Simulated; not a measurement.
In plane-wave PAW PBE, Ba in the bcc (W type) structure (Im-3m) relaxes to a = 5.020 Å.

Electronic character: metallic (no gap).

Measured, for comparison: a (Å) 4.995 [static lattice; 0 K; as given in Gábor I. Csonka, John P. Perdew, Adrienn Ruzsinszky et al., Physical Review B (2009), arXiv:0903.4037] against 5.020. The calculation is for a static lattice.

The cell was relaxed with PBE under the symmetry of its start. Spin–orbit coupling is left out wherever it is not named.

Potentials: the later of the program's two PAW sets.
